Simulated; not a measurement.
### Question
Al (fcc (Cu type), space group No. 225) is relaxed with plane-wave PAW LDA. What lattice parameters of the conventional cell result?

### Answer
a = 3.983 Å.

Measured, for comparison: a (Å) 4.018 [static lattice; 0 K; as given in Daniel Mejia-Rodriguez, S. B. Trickey, Physical review. B. (2018), arXiv:1807.09216] against 3.983. The calculation is for a static lattice.

Space group Fm-3m (fcc (Cu type)). The LDA relaxation kept the symmetry of its start.

Potentials: the earlier of the program's two PAW sets. The files were generated under PBE; for other functionals the program regenerates the frozen cores, and for LDA and PBEsol the local potential too.
